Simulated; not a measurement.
# AlNH (quartet): from Hartree-Fock to the top rungs at distance N2–H3 = 1.028 Å, 6-31G, part 2 of 2

Gaussian basis; 6-31G, core rule «outside noble gas», up to 6 orbitals frozen. The steps go on from the part before.

### Step 10. CASSCF and MRCISD+Q, 5 electrons in 5 orbitals

File in.yaml:

```yaml
crystal:
  periodic: [false, false, false]
  atoms:
    - {symbol: Al, position_ang: [0.000000, -0.031887, 0.689947]}
    - {symbol: N, position_ang: [0.000000, 0.120874, -1.212902]}
    - {symbol: H, position_ang: [0.000000, -0.826124, -1.614269]}
basis:
  gaussian: {orbitals: 6-31G}
magnetization: {spin_polarized: false, initial_magnetization: 3}
correlation: {method: fic_mrcisd_q, electrons: outside_noble_gas, active_space: {window: {electrons: 5, orbitals: 5}}}
```

Started as:

```console
dft run in.yaml --threads 1 --pin off --events-out ev --progress --plain --max-ram 2393MiB
```

Log:

```text
Functional definition: HF
  name "HF"
  cite "Fock, Z. Phys. 61, 126 (1930) doi:10.1007/BF01340294"
  parent pbe
  exchange = exact_x
  correlation = 0
302 factors; integrals over basis functions are off by at most 2.8e-4 eV
mean field evaluation 1: about -8074.8190 eV, gradient 1.2e1 eV
mean field evaluation 2: about -8074.8212 eV, gradient 1.2e1 eV
mean field evaluation 4: about -8075.5592 eV, gradient 3.6e0 eV
mean field evaluation 8: about -8075.6950 eV, gradient 3.7e-1 eV
mean field evaluation 16: about -8075.0987 eV, gradient 4.5e0 eV
mean field evaluation 32: about -8074.8429 eV, gradient 2.1e-6 eV
mean field evaluation 64: about -8075.6688 eV, gradient 9.2e-1 eV
mean field evaluation 96: about -8074.8429 eV, gradient 2.0e-3 eV
mean field evaluation 128: about -8075.6997 eV, gradient 4.5e-3 eV
mean field -8075.69972226 eV, -296.7764908871 hartree, gradient 1.9e-6 eV, S^2 3.750000; 14 other end points of the search recorded, 0 dependent functions left out
reference -8075.69972226 eV, -296.7764908871 hartree; 12, 9 occupied and 12, 15 virtual orbitals, 302 factors
state -8076.26908637 eV, -296.7974146323 hartree
contracted CI cycle   1: correlation 0.00000000 eV, 0.0000000000 hartree, residual 1.27e1 eV
contracted CI cycle   2: correlation -2.35421120 eV, -0.0865156659 hartree, residual 2.72e0 eV
contracted CI cycle   3: correlation -2.52690154 eV, -0.0928619187 hartree, residual 1.05e0 eV
contracted CI cycle   4: correlation -2.55812096 eV, -0.0940092113 hartree, residual 4.64e-1 eV
contracted CI cycle   5: correlation -2.56539079 eV, -0.0942763726 hartree, residual 2.60e-1 eV
contracted CI cycle   6: correlation -2.56738046 eV, -0.0943494915 hartree, residual 1.18e-1 eV
contracted CI cycle   7: correlation -2.56777145 eV, -0.0943638603 hartree, residual 5.22e-2 eV
contracted CI cycle   8: correlation -2.56783917 eV, -0.0943663488 hartree, residual 2.17e-2 eV
contracted CI cycle   9: correlation -2.56785127 eV, -0.0943667934 hartree, residual 1.00e-2 eV
contracted CI cycle  10: correlation -2.56785375 eV, -0.0943668847 hartree, residual 4.20e-3 eV
contracted CI cycle  11: correlation -2.56785416 eV, -0.0943668998 hartree, residual 1.76e-3 eV
contracted CI cycle  12: correlation -2.56785424 eV, -0.0943669027 hartree, residual 8.08e-4 eV
state -8076.26908637 eV, -296.7974146323 hartree; corrected -8079.02289567 eV, -296.8986152575 hartree
state -8076.25160279 eV, -296.7967721225 hartree
contracted CI cycle   1: correlation 0.00000000 eV, 0.0000000000 hartree, residual 1.30e1 eV
contracted CI cycle   2: correlation -2.41378906 eV, -0.0887051117 hartree, residual 2.77e0 eV
contracted CI cycle   3: correlation -2.56910140 eV, -0.0944127351 hartree, residual 8.39e-1 eV
contracted CI cycle   4: correlation -2.58556556 eV, -0.0950177819 hartree, residual 2.92e-1 eV
contracted CI cycle   5: correlation -2.58792333 eV, -0.0951044282 hartree, residual 1.24e-1 eV
contracted CI cycle   6: correlation -2.58833307 eV, -0.0951194857 hartree, residual 5.15e-2 eV
contracted CI cycle   7: correlation -2.58840652 eV, -0.0951221851 hartree, residual 2.18e-2 eV
contracted CI cycle   8: correlation -2.58842013 eV, -0.0951226851 hartree, residual 9.60e-3 eV
contracted CI cycle   9: correlation -2.58842285 eV, -0.0951227852 hartree, residual 4.49e-3 eV
contracted CI cycle  10: correlation -2.58842347 eV, -0.0951228079 hartree, residual 2.12e-3 eV
contracted CI cycle  11: correlation -2.58842361 eV, -0.0951228133 hartree, residual 1.13e-3 eV
state -8076.25160279 eV, -296.7967721225 hartree; corrected -8078.98628973 eV, -296.8972700140 hartree
state -8076.26908637 eV, -296.7974146323 hartree; corrected -8079.02289567 eV, -296.8986152575 hartree
Total energy: -8079.02289567 eV, -296.8986152575 hartree
```

Wall time 1.6 s (1 thread of Arm Neoverse V2, shared host).

From the report: 17 determinants; active occupations 1.98, 1.00, 1.00, 1.00, 0.02.

### Step 11. CASSCF and NEVPT2, 5 electrons in 5 orbitals

in.yaml: that of step 10 with these lines changed.

```diff
@@ -9,2 +9,2 @@
 magnetization: {spin_polarized: false, initial_magnetization: 3}
-correlation: {method: fic_mrcisd_q, electrons: outside_noble_gas, active_space: {window: {electrons: 5, orbitals: 5}}}
+correlation: {method: sc_nevpt2, electrons: outside_noble_gas, active_space: {window: {electrons: 5, orbitals: 5}}}
```

Launched as before.

Log, shortened:

```text
Functional definition: HF
  name "HF"
  cite "Fock, Z. Phys. 61, 126 (1930) doi:10.1007/BF01340294"
  parent pbe
[...]
302 factors; integrals over basis functions are off by at most 2.8e-4 eV
[...]
mean field -8075.69972226 eV, -296.7764908871 hartree, gradient 1.9e-6 eV, S^2 3.750000; 14 other end points of the search recorded, 0 dependent functions left out
reference -8075.69972226 eV, -296.7764908871 hartree; 12, 9 occupied and 12, 15 virtual orbitals, 302 factors
state -8076.26908637 eV, -296.7974146323 hartree
state -8076.26908637 eV, -296.7974146323 hartree; corrected -8078.51923054 eV, -296.8801059053 hartree
state -8076.25160279 eV, -296.7967721225 hartree
state -8076.25160279 eV, -296.7967721225 hartree; corrected -8078.55566560 eV, -296.8814448692 hartree
state -8076.25160279 eV, -296.7967721225 hartree; corrected -8078.55566560 eV, -296.8814448692 hartree
the orbitals are reached from a further start. From the first start the search ends at -8076.26908408 eV, -296.7974145480 hartree
WARN: the results are in doubt because another end's mean lies 0.017 eV lower, and its corrected mean 0.036 eV higher
Total energy: -8078.55566560 eV, -296.8814448692 hartree
In doubt: another end's mean lies 0.017 eV lower, and its corrected mean 0.036 eV higher
```

It took 1.1 s on 1 thread of Arm Neoverse V2, shared host.

From the report: 25 determinants; active occupations 1.97, 1.00, 1.00, 1.00, 0.03. The program marks this result as in doubt; its last lines say why.

### Step 12. CASSCF and MRCISD+Q, 9 electrons in 9 orbitals

in.yaml: that of step 11 with these lines changed.

```diff
@@ -9,2 +9,2 @@
 magnetization: {spin_polarized: false, initial_magnetization: 3}
-correlation: {method: sc_nevpt2, electrons: outside_noble_gas, active_space: {window: {electrons: 5, orbitals: 5}}}
+correlation: {method: fic_mrcisd_q, electrons: outside_noble_gas, active_space: {window: {electrons: 9, orbitals: 9}, shells: [{species: Al, l: s, shell: 3}, {species: Al, l: p, shell: 3}, {species: H, l: s, shell: 1}, {species: "N", l: s, shell: 2}, {species: "N", l: p, shell: 2}]}}
```

The command is unchanged.

Log, shortened:

```text
Functional definition: HF
  name "HF"
  cite "Fock, Z. Phys. 61, 126 (1930) doi:10.1007/BF01340294"
  parent pbe
[...]
514 factors; integrals over basis functions are off by at most 1.1e-7 eV
[...]
mean field -8075.69983235 eV, -296.7764949331 hartree, gradient 2.0e-6 eV, S^2 3.750000; 14 other end points of the search recorded, 0 dependent functions left out
reference -8075.69983235 eV, -296.7764949331 hartree; 12, 9 occupied and 12, 15 virtual orbitals, 514 factors
state -8077.65859677 eV, -296.8484781977 hartree
contracted CI cycle   1: correlation 0.00000000 eV, 0.0000000000 hartree, residual 9.01e0 eV
contracted CI cycle   2: correlation -1.23644307 eV, -0.0454384446 hartree, residual 2.05e0 eV
contracted CI cycle   3: correlation -1.30497214 eV, -0.0479568416 hartree, residual 5.69e-1 eV
contracted CI cycle   4: correlation -1.31062143 eV, -0.0481644494 hartree, residual 1.71e-1 eV
contracted CI cycle   5: correlation -1.31112490 eV, -0.0481829515 hartree, residual 5.32e-2 eV
contracted CI cycle   6: correlation -1.31117164 eV, -0.0481846688 hartree, residual 1.49e-2 eV
contracted CI cycle   7: correlation -1.31117531 eV, -0.0481848041 hartree, residual 3.75e-3 eV
contracted CI cycle   8: correlation -1.31117558 eV, -0.0481848140 hartree, residual 1.15e-3 eV
state -8077.65859677 eV, -296.8484781977 hartree; corrected -8079.00588359 eV, -296.8979900752 hartree
Total energy: -8079.00588359 eV, -296.8979900752 hartree
Checks for a lower state left out: starts, orbital_swaps
```

Wall time 3.2 s (1 thread of Arm Neoverse V2, shared host); peak memory 0.31 GiB.

From the report: 3,528 determinants; active occupations 1.99, 1.97, 1.96, 1.01, 1.00, 0.99, 0.03, 0.03, 0.01.

### Step 13. CASSCF and MRCISD+Q(relaxed), 9 electrons in 9 orbitals

File in.yaml:

```yaml
crystal:
  periodic: [false, false, false]
  atoms:
    - {symbol: Al, position_ang: [0.000000, -0.031887, 0.689947]}
    - {symbol: N, position_ang: [0.000000, 0.120874, -1.212902]}
    - {symbol: H, position_ang: [0.000000, -0.826124, -1.614269]}
basis:
  gaussian: {orbitals: 6-31G}
magnetization: {spin_polarized: false, initial_magnetization: 3}
correlation: {method: fic_mrcisd_q_relaxed, electrons: outside_noble_gas, active_space: {window: {electrons: 9, orbitals: 9}, shells: [{species: Al, l: s, shell: 3}, {species: Al, l: p, shell: 3}, {species: H, l: s, shell: 1}, {species: "N", l: s, shell: 2}, {species: "N", l: p, shell: 2}]}}
```

The command is unchanged.

Log, shortened:

```text
Functional definition: HF
  name "HF"
  cite "Fock, Z. Phys. 61, 126 (1930) doi:10.1007/BF01340294"
  parent pbe
[...]
514 factors; integrals over basis functions are off by at most 1.1e-7 eV
[...]
mean field -8075.69983235 eV, -296.7764949331 hartree, gradient 2.0e-6 eV, S^2 3.750000; 14 other end points of the search recorded, 0 dependent functions left out
reference -8075.69983235 eV, -296.7764949331 hartree; 12, 9 occupied and 12, 15 virtual orbitals, 514 factors
state -8077.65859677 eV, -296.8484781977 hartree
contracted CI cycle   1: correlation 0.00000000 eV, 0.0000000000 hartree, residual 9.01e0 eV
contracted CI cycle   2: correlation -1.23644307 eV, -0.0454384446 hartree, residual 2.27e0 eV
contracted CI cycle   3: correlation -1.31355788 eV, -0.0482723616 hartree, residual 1.08e0 eV
contracted CI cycle   4: correlation -1.33691472 eV, -0.0491307097 hartree, residual 6.06e-1 eV
[...]
contracted CI cycle  10: correlation -1.35280085 eV, -0.0497145143 hartree, residual 3.97e-2 eV
contracted CI cycle  11: correlation -1.35283317 eV, -0.0497157020 hartree, residual 2.11e-2 eV
contracted CI cycle  12: correlation -1.35284227 eV, -0.0497160365 hartree, residual 1.22e-2 eV
contracted CI cycle  13: correlation -1.35284590 eV, -0.0497161698 hartree, residual 8.51e-3 eV
contracted CI cycle  14: correlation -1.35284800 eV, -0.0497162472 hartree, residual 6.87e-3 eV
contracted CI cycle  15: correlation -1.35284935 eV, -0.0497162966 hartree, residual 5.52e-3 eV
contracted CI cycle  16: correlation -1.35285001 eV, -0.0497163210 hartree, residual 3.50e-3 eV
contracted CI cycle  17: correlation -1.35285026 eV, -0.0497163300 hartree, residual 2.05e-3 eV
contracted CI cycle  18: correlation -1.35285034 eV, -0.0497163331 hartree, residual 1.25e-3 eV
state -8077.65859677 eV, -296.8484781977 hartree; corrected -8079.05413480 eV, -296.8997632743 hartree
Total energy: -8079.05413480 eV, -296.8997632743 hartree
Checks for a lower state left out: starts, orbital_swaps
```

It took 4.3 s on 1 thread of Arm Neoverse V2, shared host; peak memory 0.32 GiB.

From the report: 3,528 determinants; active occupations 1.99, 1.97, 1.96, 1.01, 1.00, 0.99, 0.03, 0.03, 0.01.

### Step 14. CASSCF and NEVPT2, 9 electrons in 9 orbitals

File in.yaml:

```yaml
crystal:
  periodic: [false, false, false]
  atoms:
    - {symbol: Al, position_ang: [0.000000, -0.031887, 0.689947]}
    - {symbol: N, position_ang: [0.000000, 0.120874, -1.212902]}
    - {symbol: H, position_ang: [0.000000, -0.826124, -1.614269]}
basis:
  gaussian: {orbitals: 6-31G}
magnetization: {spin_polarized: false, initial_magnetization: 3}
correlation: {method: sc_nevpt2, electrons: outside_noble_gas, active_space: {window: {electrons: 9, orbitals: 9}, shells: [{species: Al, l: s, shell: 3}, {species: Al, l: p, shell: 3}, {species: H, l: s, shell: 1}, {species: "N", l: s, shell: 2}, {species: "N", l: p, shell: 2}]}}
```

Launched as before.

Log, shortened:

```text
Functional definition: HF
  name "HF"
  cite "Fock, Z. Phys. 61, 126 (1930) doi:10.1007/BF01340294"
  parent pbe
[...]
514 factors; integrals over basis functions are off by at most 1.1e-7 eV
[...]
mean field -8075.69983235 eV, -296.7764949331 hartree, gradient 2.0e-6 eV, S^2 3.750000; 14 other end points of the search recorded, 0 dependent functions left out
reference -8075.69983235 eV, -296.7764949331 hartree; 12, 9 occupied and 12, 15 virtual orbitals, 514 factors
state -8077.65859677 eV, -296.8484781977 hartree
state -8077.65859677 eV, -296.8484781977 hartree; corrected -8078.68212896 eV, -296.8860923118 hartree
Total energy: -8078.68212896 eV, -296.8860923118 hartree
Checks for a lower state left out: starts, orbital_swaps
```

Run time: 2 s. Hardware: 1 thread of Arm Neoverse V2, shared host.

From the report: 3,528 determinants; active occupations 1.99, 1.97, 1.96, 1.01, 1.00, 0.99, 0.03, 0.03, 0.01.

### Step 15. Full CI

File in.yaml:

```yaml
crystal:
  periodic: [false, false, false]
  atoms:
    - {symbol: Al, position_ang: [0.000000, -0.031887, 0.689947]}
    - {symbol: N, position_ang: [0.000000, 0.120874, -1.212902]}
    - {symbol: H, position_ang: [0.000000, -0.826124, -1.614269]}
basis:
  gaussian: {orbitals: 6-31G}
magnetization: {spin_polarized: false, initial_magnetization: 3}
correlation: {method: fci, electrons: outside_noble_gas}
```

Same command.

Log, shortened:

```text
Functional definition: HF
  name "HF"
  cite "Fock, Z. Phys. 61, 126 (1930) doi:10.1007/BF01340294"
  parent pbe
[...]
514 factors; integrals over basis functions are off by at most 1.1e-7 eV
[...]
mean field -8075.69983235 eV, -296.7764949331 hartree, gradient 2.0e-6 eV, S^2 3.750000; 14 other end points of the search recorded, 0 dependent functions left out
[...]
determinant -8075.69983235 eV, -296.7764949331 hartree, with singles and doubles -8078.94331431 eV, -296.8956906964 hartree
determinant -8075.62521769 eV, -296.7737528946 hartree, with singles and doubles -8078.85893146 eV, -296.8925896839 hartree
determinant -8074.84300033 eV, -296.7450069370 hartree, with singles and doubles -8078.02302834 eV, -296.8618708109 hartree
determinant -8075.69983235 eV, -296.7764949331 hartree, with singles and doubles -8078.94815213 eV, -296.8958684830 hartree
determinant -8075.62521769 eV, -296.7737528946 hartree, with singles and doubles -8078.86652913 eV, -296.8928688932 hartree
6 core orbitals not correlated: weight in the atoms' cores, before any rotation towards them, 1.000 or more for the frozen orbitals, at most 0.000 for the correlated occupied ones
reference -8075.69983235 eV, -296.7764949331 hartree; 6, 3 occupied and 12, 15 virtual orbitals, 514 factors
state -8079.05282889 eV, -296.8997152829 hartree
Total energy: -8079.05282889 eV, -296.8997152829 hartree
```

It took 1.8 min on 1 thread of Arm Neoverse V2, shared host; peak memory 0.99 GiB.

From the report: 7,588,672 determinants, symmetry A''.

### Step 16. How many determinants matter

Natural occupations of the FCI state about the gap (report; correlated orbitals 1 to 10): 1.980, 1.963, 1.936, 1.002, 0.995, 0.989, 0.035, 0.030, 0.030, 0.014. The count of effectively unpaired electrons, Σ n²(2 − n)², is 3.03; a single determinant of this spin has 3.

### Step 17. All levels against the top one

The yardstick is full CI for this spin, exact in this basis with these frozen cores. Rows without a time come out of other runs: HF, MP2 and CCSD of CCSD(T), CCSDT of CCSDT(Q), CASSCF and MRCISD of the multireference runs. The times of RCCSD(T), UCCSD(T) include forces.

Differences are taken before rounding.

```
                   method  energy from the lowest RHF (kJ/mol)  from FCI (kJ/mol)     time
                      RHF                                  0.0             +323.5         
                      UHF                                -13.2             +310.3         
                     RMP2                               -266.8              +56.7         
                     UMP2                               -267.2              +56.3         
                     CISD                               -299.9              +23.6   0.72 s
                    RCCSD                               -313.4              +10.1         
                    UCCSD                               -314.5               +9.1         
                 RCCSD(T)                               -321.1               +2.5    2.9 s
                 UCCSD(T)                               -321.1               +2.4      3 s
                  BCCD(T)                               -320.8               +2.8    1.5 s
                   RCCSDT                               -322.6               +0.9         
                   UCCSDT                               -322.7               +0.8         
                RCCSDT(Q)                               -323.5                0.0    3.5 s
                UCCSDT(Q)                               -323.7               -0.1    3.2 s
                  RCCSDTQ                               -323.5                0.0     31 s
              CASSCF pair                                -54.9             +268.6         
              MRCISD pair                               -302.7              +20.8         
            MRCISD+Q pair                               -320.6               +2.9    1.6 s
           CASSCF valence                               -189.0             +134.5         
           NEVPT2 valence                               -287.8              +35.8      2 s
           MRCISD valence                               -315.5               +8.0         
         MRCISD+Q valence                               -319.0               +4.5    3.2 s
MRCISD+Q(relaxed) valence                               -323.7               -0.1    4.3 s
                      FCI                               -323.5                  0  1.8 min
```

Among the levels timed on like hardware and quicker than the yardstick, those that no quicker one beats, quickest first: CISD (0.72 s, +23.6 kJ/mol); BCCD(T) (1.5 s, +2.8 kJ/mol); RCCSD(T) (2.9 s, +2.5 kJ/mol); UCCSD(T) (3 s, +2.4 kJ/mol); UCCSDT(Q) (3.2 s, -0.1 kJ/mol); RCCSDT(Q) (3.5 s, 0.0 kJ/mol); RCCSDTQ (31 s, 0.0 kJ/mol).

Not comparable, so not listed: CASSCF and NEVPT2, 5 electrons in 5 orbitals (they don't share determinant, frozen orbitals or solution with the rows shown, or repeat one).

### Step 18. Summary of results

What follows sums up all 2 parts.

| quantity | value |
| --- | --- |
| FCI below the RHF energy | -3.3531 eV |
| RMP2 from FCI | +56.7 kJ/mol |
| UMP2 from FCI | +56.3 kJ/mol |
| RCCSD from FCI | +10.1 kJ/mol |
| RCCSD(T) from FCI | +2.5 kJ/mol |
| UCCSD(T) from FCI | +2.4 kJ/mol |
| RCCSDT(Q) from FCI | 0.0 kJ/mol |
| UCCSDT(Q) from FCI | -0.1 kJ/mol |
| MRCISD+Q pair from FCI | +2.9 kJ/mol |
| NEVPT2 valence from FCI | +35.8 kJ/mol |
| MRCISD+Q valence from FCI | +4.5 kJ/mol |
| levels within 1 kcal/mol (43 meV) | RCCSD(T), UCCSD(T), BCCD(T), RCCSDT, UCCSDT, RCCSDT(Q), UCCSDT(Q), RCCSDTQ, MRCISD+Q pair, MRCISD+Q(relaxed) valence |
| T1 diagnostic | 0.045 |
| effectively unpaired electrons | 3.03 |

RCCSD(T) misses by +2.5 kJ/mol, 0.8 % of the correlation energy. The occupations are near whole numbers, but T1 = 0.045 shows that the orbitals relax strongly. Of the multireference levels listed MRCISD+Q(relaxed) valence comes nearest in total energy (-0.1 kJ/mol), which doesn't show that its space is the better one. These misses are within one basis, not against nature; the frozen cores of restricted and unrestricted runs differ, which can shift their rows.

RCCSDTQ reaches 0.0 kJ/mol from the reference in 31 s, where FCI took 1.8 min; the quickest level in the cost chart, CISD, takes 0.72 s and misses by 23.6 kJ/mol.
